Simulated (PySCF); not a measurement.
# C₆H₆ (triplet): electronic structure in real space, part 2 of 3

For C₆H₆ (triplet), the scripts below analyse its density (charges, bond critical points, surface potential), measure its response to a uniform field and see where an electron leaves and enters.

PySCF 2.14.0; Gaussian basis, gas phase. The steps go on from the part before.

## Step 4: Response to an electric field (B3LYP/6-311+g**)

File input.py:

```python
import numpy as np
from pyscf import gto, scf, dft
from pyscf.scf import atom_ks, atom_hf
from scipy.linalg import block_diag

def solve(mol, dm0=None, hcore=None):
    mf = (dft.UKS if mol.spin else dft.RKS)(mol, xc='b3lyp')
    mf.grids.level = 3
    mf = mf.density_fit(auxbasis='def2-universal-jkfit')
    mf.conv_tol, mf.max_cycle = 1e-8, 80
    if hcore is not None:
        mf.get_hcore = lambda *args: hcore
    mf.kernel(dm0)
    if not mf.converged:
        mf = mf.newton().run(mf.mo_coeff, mf.mo_occ, max_cycle=30)
    assert mf.converged, 'SCF not converged'
    return mf

mol = gto.M(atom='''
C      0.09446     1.13198     0.00000
C      1.46201     0.68131     0.00000
C      1.46200    -0.68127     0.00000
C      0.09445    -1.13192     0.00000
C     -0.76732    -0.00023     0.00000
C     -2.14489     0.00011     0.00000
H     -0.22148     2.15867     0.00000
H      2.31753     1.33064     0.00000
H      2.31751    -1.33062     0.00000
H     -0.22152    -2.15861     0.00000
H     -2.69811     0.92009     0.00000
H     -2.69812    -0.91998     0.00000
''', basis='6-311+g**', charge=0, spin=2, verbose=4)
field = np.array([-0.01, -0.0, -0.0])  # atomic units
mol.set_common_orig(mol.atom_charges() @ mol.atom_coords() / mol.atom_charges().sum())
mf = solve(mol)
out = dict(dm0=mf.make_rdm1(), d0=mf.dip_moment(unit='AU'), e0=mf.e_tot)
for name, sign in (('p', 1), ('m', -1)):
    h = mf.get_hcore() + sign * np.einsum('x,xij->ij', field, mol.intor('int1e_r'))
    mi = solve(mol, mf.make_rdm1(), h)
    out.update({'dm' + name: mi.make_rdm1(), 'd' + name: mi.dip_moment(unit='AU'), 'e' + name: mi.e_tot})
# spherically averaged free atoms, for the promolecule
atm = atom_ks.get_atm_nrks(mol, xc='b3lyp')
pro = block_diag(*[(atm[a[0]][2] * atm[a[0]][3]) @ atm[a[0]][2].T for a in mol._atom])
np.savez('result.npz', pro=pro, **out)
```

Launch:

```sh
OMP_NUM_THREADS=1 python input.py
```

Output:

```text
[ENV] PYSCF_TMPDIR <dir>
[ENV] PYSCF_MAX_MEMORY 1375
[INPUT] verbose = 4
[INPUT] num. atoms = 12
[INPUT] num. electrons = 42
[INPUT] charge = 0
[INPUT] spin (= nelec alpha-beta = 2S) = 2
[INPUT] symmetry False subgroup None
[INPUT] Mole.unit = angstrom
[INPUT] Symbol           X                Y                Z      unit          X                Y                Z       unit  Magmom
[INPUT]  1 C      0.094460000000   1.131980000000   0.000000000000 AA    0.178503529726   2.139132178485   0.000000000000 Bohr   0.0
[INPUT]  2 C      1.462010000000   0.681310000000   0.000000000000 AA    2.762798491375   1.287489305927   0.000000000000 Bohr   0.0
[INPUT]  3 C      1.462000000000  -0.681270000000   0.000000000000 AA    2.762779594114  -1.287413716882   0.000000000000 Bohr   0.0
[INPUT]  4 C      0.094450000000  -1.131920000000   0.000000000000 AA    0.178484632465  -2.139018794918   0.000000000000 Bohr   0.0
[INPUT]  5 C     -0.767320000000  -0.000230000000   0.000000000000 AA   -1.450024649901  -0.000434637009   0.000000000000 Bohr   0.0
[INPUT]  6 C     -2.144890000000   0.000110000000   0.000000000000 AA   -4.053254667318   0.000207869874   0.000000000000 Bohr   0.0
[INPUT]  7 H     -0.221480000000   2.158670000000   0.000000000000 AA   -0.418536542069   4.079295093315   0.000000000000 Bohr   0.0
[INPUT]  8 H      2.317530000000   1.330640000000   0.000000000000 AA    4.379496985463   2.514545170391   0.000000000000 Bohr   0.0
[INPUT]  9 H      2.317510000000  -1.330620000000   0.000000000000 AA    4.379459190941  -2.514507375869   0.000000000000 Bohr   0.0
[INPUT] 10 H     -0.221520000000  -2.158610000000   0.000000000000 AA   -0.418612131114  -4.079181709747   0.000000000000 Bohr   0.0
[INPUT] 11 H     -2.698110000000   0.920090000000   0.000000000000 AA   -5.098688953950   1.738718109951   0.000000000000 Bohr   0.0
[INPUT] 12 H     -2.698120000000  -0.919980000000   0.000000000000 AA   -5.098707851211  -1.738510240077   0.000000000000 Bohr   0.0

nuclear repulsion = 200.857204842253
number of shells = 84
number of NR pGTOs = 258
number of NR cGTOs = 168
basis = 6-311+g**
ecp = {}

******** <class 'pyscf.df.df_jk.DFUKS'> ********
method = DFUKS
initial guess = minao
damping factor = 0
level_shift factor = 0
DIIS = <class 'pyscf.scf.diis.CDIIS'>
diis_start_cycle = 1
diis_space = 8
diis_damp = 0
SCF conv_tol = 1e-08
SCF conv_tol_grad = None
SCF max_cycles = 80
direct_scf = False
number electrons alpha = 22  beta = 20
XC library pyscf.dft.libxc version 7.0.0
    S. Lehtola, C. Steigemann, M. J.T. Oliveira, and M. A.L. Marques.,  SoftwareX 7, 1–5 (2018)
XC functionals = b3lyp
    P. J. Stephens, F. J. Devlin, C. F. Chabalowski, and M. J. Frisch.,  J. Phys. Chem. 98, 11623 (1994)
radial grids:
    Treutler-Ahlrichs [JCP 102, 346 (1995); DOI:10.1063/1.469408] (M4) radial grids

becke partition: Becke, JCP 88, 2547 (1988); DOI:10.1063/1.454033
pruning grids: <function nwchem_prune at 0xfbde73faf060>
grids dens level: 3
symmetrized grids: False
atomic radii adjust function: <function treutler_atomic_radii_adjust at 0xfbde73faefc0>
small_rho_cutoff = 0
Set gradient conv threshold to 0.0001
tot grids = 143560
******** <class 'pyscf.df.df.DF'> ********
auxbasis = def2-universal-jkfit
init E= -233.071326108334
[... the frontier-level lines of each cycle are left out ...]


cycle= 1 E= -232.147626693198  delta_E= 0.924  |g|= 0.28  |ddm|= 2.88


cycle= 2 E= -232.135437321237  delta_E= 0.0122  |g|= 0.33  |ddm|= 0.829
cycle= 3 E= -232.196079721366  delta_E= -0.0606  |g|= 0.0432  |ddm|=  0.5
cycle= 4 E= -232.196777502953  delta_E= -0.000698  |g|= 0.035  |ddm|= 0.0876
cycle= 5 E= -232.197519859852  delta_E= -0.000742  |g|= 0.00678  |ddm|= 0.0707
cycle= 6 E= -232.197566448375  delta_E= -4.66e-05  |g|= 0.00464  |ddm|= 0.0217
cycle= 7 E= -232.197584068799  delta_E= -1.76e-05  |g|= 0.00117  |ddm|= 0.00977
cycle= 8 E= -232.197585171604  delta_E= -1.1e-06  |g|= 0.000375  |ddm|= 0.00383
cycle= 9 E= -232.197585238431  delta_E= -6.68e-08  |g|= 0.000212  |ddm|= 0.000946
cycle= 10 E= -232.197585264676  delta_E= -2.62e-08  |g|= 3.02e-05  |ddm|= 0.000403
cycle= 11 E= -232.197585265216  delta_E= -5.4e-10  |g|= 2.96e-05  |ddm|= 0.000134
Extra cycle  E= -232.197585263881  delta_E= 1.34e-09  |g|= 5.88e-05  |ddm|= 0.000109
converged SCF energy = -232.197585263881  <S^2> = 2.0229881  2S+1 = 3.0152864
Dipole moment(X, Y, Z, A.U.):  0.33251, -0.00013,  0.00000

******** <class 'pyscf.df.df_jk.DFUKS'> ********
method = DFUKS
initial guess = minao
damping factor = 0
level_shift factor = 0
DIIS = <class 'pyscf.scf.diis.CDIIS'>
diis_start_cycle = 1
diis_space = 8
diis_damp = 0
SCF conv_tol = 1e-08
SCF conv_tol_grad = None
SCF max_cycles = 80
direct_scf = False
number electrons alpha = 22  beta = 20
XC library pyscf.dft.libxc version 7.0.0
    S. Lehtola, C. Steigemann, M. J.T. Oliveira, and M. A.L. Marques.,  SoftwareX 7, 1–5 (2018)
XC functionals = b3lyp
    P. J. Stephens, F. J. Devlin, C. F. Chabalowski, and M. J. Frisch.,  J. Phys. Chem. 98, 11623 (1994)
radial grids:
    Treutler-Ahlrichs [JCP 102, 346 (1995); DOI:10.1063/1.469408] (M4) radial grids

becke partition: Becke, JCP 88, 2547 (1988); DOI:10.1063/1.454033
pruning grids: <function nwchem_prune at 0xfbde73faf060>
grids dens level: 3
symmetrized grids: False
atomic radii adjust function: <function treutler_atomic_radii_adjust at 0xfbde73faefc0>
small_rho_cutoff = 0
Overwritten attributes  get_hcore  of <class 'pyscf.df.df_jk.DFUKS'>
Set gradient conv threshold to 0.0001
tot grids = 143560
******** <class 'pyscf.df.df.DF'> ********
auxbasis = def2-universal-jkfit
init E= -232.194260137422
...
cycle= 8 E= -232.199013441828  delta_E= -1.46e-08  |g|= 6.79e-05  |ddm|= 0.00048
cycle= 9 E= -232.19901344395  delta_E= -2.12e-09  |g|= 3.33e-05  |ddm|= 0.00013
Extra cycle  E= -232.199013442317  delta_E= 1.63e-09  |g|= 6.47e-05  |ddm|= 0.000147
converged SCF energy = -232.199013442317  <S^2> = 2.0247861  2S+1 = 3.0164788
Dipole moment(X, Y, Z, A.U.): -0.61321, -0.00011,  0.00000

******** <class 'pyscf.df.df_jk.DFUKS'> ********
method = DFUKS
initial guess = minao
damping factor = 0
level_shift factor = 0
DIIS = <class 'pyscf.scf.diis.CDIIS'>
diis_start_cycle = 1
diis_space = 8
diis_damp = 0
SCF conv_tol = 1e-08
SCF conv_tol_grad = None
SCF max_cycles = 80
direct_scf = False
number electrons alpha = 22  beta = 20
XC library pyscf.dft.libxc version 7.0.0
    S. Lehtola, C. Steigemann, M. J.T. Oliveira, and M. A.L. Marques.,  SoftwareX 7, 1–5 (2018)
XC functionals = b3lyp
    P. J. Stephens, F. J. Devlin, C. F. Chabalowski, and M. J. Frisch.,  J. Phys. Chem. 98, 11623 (1994)
radial grids:
    Treutler-Ahlrichs [JCP 102, 346 (1995); DOI:10.1063/1.469408] (M4) radial grids

becke partition: Becke, JCP 88, 2547 (1988); DOI:10.1063/1.454033
pruning grids: <function nwchem_prune at 0xfbde73faf060>
grids dens level: 3
symmetrized grids: False
atomic radii adjust function: <function treutler_atomic_radii_adjust at 0xfbde73faefc0>
small_rho_cutoff = 0
Set gradient conv threshold to 0.0001
tot grids = 143560
******** <class 'pyscf.df.df.DF'> ********
auxbasis = def2-universal-jkfit
init E= -232.200910390341
cycle= 1 E= -232.203114918868  delta_E= -0.0022  |g|= 0.0611  |ddm|= 0.93
cycle= 2 E= -232.198679584376  delta_E= 0.00444  |g|= 0.109  |ddm|= 0.316
cycle= 3 E= -232.205807364938  delta_E= -0.00713  |g|= 0.00544  |ddm|= 0.167
cycle= 4 E= -232.205830160596  delta_E= -2.28e-05  |g|= 0.00195  |ddm|= 0.0199
cycle= 5 E= -232.205832254546  delta_E= -2.09e-06  |g|= 0.000891  |ddm|= 0.00349
cycle= 6 E= -232.205833017434  delta_E= -7.63e-07  |g|= 0.000303  |ddm|= 0.00345
cycle= 7 E= -232.205833112589  delta_E= -9.52e-08  |g|= 0.000195  |ddm|= 0.00122
cycle= 8 E= -232.205833137731  delta_E= -2.51e-08  |g|= 4.52e-05  |ddm|= 0.000631
cycle= 9 E= -232.205833138751  delta_E= -1.02e-09  |g|= 3.2e-05  |ddm|= 0.000165
Extra cycle  E= -232.205833137006  delta_E= 1.75e-09  |g|= 6.53e-05  |ddm|= 0.000133
converged SCF energy = -232.205833137006  <S^2> = 2.0196481  2S+1 = 3.0130702
Dipole moment(X, Y, Z, A.U.):  1.32966, -0.00019, -0.00000
Spherically averaged atomic KS for {'C', 'H'}

******** <class 'pyscf.scf.atom_ks.AtomSphAverageRKS'> ********
method = AtomSphAverageRKS
initial guess = vsap
damping factor = 0
level_shift factor = 0
diis_start_cycle = 1
diis_space = 12
SCF conv_tol = 1e-09
SCF conv_tol_grad = None
SCF max_cycles = 50
direct_scf = True
direct_scf_tol = 1e-13
XC library pyscf.dft.libxc version 7.0.0
    S. Lehtola, C. Steigemann, M. J.T. Oliveira, and M. A.L. Marques.,  SoftwareX 7, 1–5 (2018)
XC functionals = b3lyp
    P. J. Stephens, F. J. Devlin, C. F. Chabalowski, and M. J. Frisch.,  J. Phys. Chem. 98, 11623 (1994)
radial grids:
    Treutler-Ahlrichs [JCP 102, 346 (1995); DOI:10.1063/1.469408] (M4) radial grids

becke partition: Becke, JCP 88, 2547 (1988); DOI:10.1063/1.454033
pruning grids: <function nwchem_prune at 0xfbde73faf060>
grids dens level: 3
symmetrized grids: False
atomic radii adjust function: <function treutler_atomic_radii_adjust at 0xfbde73faefc0>
User specified grid scheme (100, 434)
small_rho_cutoff = 0
Set gradient conv threshold to 3.16228e-05
tot grids = 24752
init E= 163.184192607563
cycle= 1 E= 163.143934336033  delta_E= -0.0403  |g|=    0  |ddm|= 0.668
cycle= 2 E= 163.133008129272  delta_E= -0.0109  |g|=    0  |ddm|= 0.53
cycle= 3 E= 163.107706863365  delta_E= -0.0253  |g|=    0  |ddm|= 0.256
cycle= 4 E= 163.107568636716  delta_E= -0.000138  |g|=    0  |ddm|= 0.0509
cycle= 5 E= 163.107350263764  delta_E= -0.000218  |g|=    0  |ddm|= 0.0254
cycle= 6 E= 163.10734857293  delta_E= -1.69e-06  |g|=    0  |ddm|= 0.00559
cycle= 7 E= 163.107345953154  delta_E= -2.62e-06  |g|=    0  |ddm|= 0.00279
cycle= 8 E= 163.107345933056  delta_E= -2.01e-08  |g|=    0  |ddm|= 0.000609
cycle= 9 E= 163.107345902014  delta_E= -3.1e-08  |g|=    0  |ddm|= 0.000304
cycle= 10 E= 163.107345901775  delta_E= -2.39e-10  |g|=    0  |ddm|= 6.63e-05
Extra cycle  E= 163.107345901629  delta_E= -1.46e-10  |g|=    0  |ddm|= 5.19e-05
Atomic HF for atom  C  converged. SCF energy = 163.107345901629

******** <class 'pyscf.scf.atom_ks.AtomSphAverageRKS'> ********
method = AtomSphAverageRKS
initial guess = vsap
damping factor = 0
level_shift factor = 0
diis_start_cycle = 1
diis_space = 12
SCF conv_tol = 1e-09
SCF conv_tol_grad = None
SCF max_cycles = 50
direct_scf = True
direct_scf_tol = 1e-13
XC library pyscf.dft.libxc version 7.0.0
    S. Lehtola, C. Steigemann, M. J.T. Oliveira, and M. A.L. Marques.,  SoftwareX 7, 1–5 (2018)
XC functionals = b3lyp
    P. J. Stephens, F. J. Devlin, C. F. Chabalowski, and M. J. Frisch.,  J. Phys. Chem. 98, 11623 (1994)
radial grids:
    Treutler-Ahlrichs [JCP 102, 346 (1995); DOI:10.1063/1.469408] (M4) radial grids

becke partition: Becke, JCP 88, 2547 (1988); DOI:10.1063/1.454033
pruning grids: <function nwchem_prune at 0xfbde73faf060>
grids dens level: 3
symmetrized grids: False
atomic radii adjust function: <function treutler_atomic_radii_adjust at 0xfbde73faefc0>
User specified grid scheme (100, 434)
small_rho_cutoff = 0
Set gradient conv threshold to 3.16228e-05
tot grids = 26240
init E= 200.421673714211
cycle= 1 E= 200.409945800408  delta_E= -0.0117  |g|=    0  |ddm|= 0.296
cycle= 2 E= 200.409742023445  delta_E= -0.000204  |g|=    0  |ddm|= 0.0349
cycle= 3 E= 200.409737959039  delta_E= -4.06e-06  |g|=    0  |ddm|= 0.00502
cycle= 4 E= 200.409737879108  delta_E= -7.99e-08  |g|=    0  |ddm|= 0.000701
cycle= 5 E= 200.409737877533  delta_E= -1.58e-09  |g|=    0  |ddm|= 9.85e-05
cycle= 6 E= 200.409737877507  delta_E= -2.59e-11  |g|=    0  |ddm|= 6.96e-06
Extra cycle  E= 200.409737877501  delta_E= -5.63e-12  |g|=    0  |ddm|= 5.88e-06
Atomic HF for atom  H  converged. SCF energy = 200.409737877501
```

Wall time 2.1 min (1 thread of Arm Neoverse V2, shared host); peak memory 0.79 GiB.

## Step 5: Analysis of result.npz

Change of the density in a field of 0.51 V/Å.

The induced dipole is 2.40 D (along the field); α along this axis, from the fields in both directions, is 97 bohr³ (14.4 Å³).

Electrons gather most on C2 and C3 alike (Hirshfeld charge changes by −0.023 e) and leave C6 most (+0.041 e); 0.159 electrons are displaced in all.

[end of part 2 of 3]
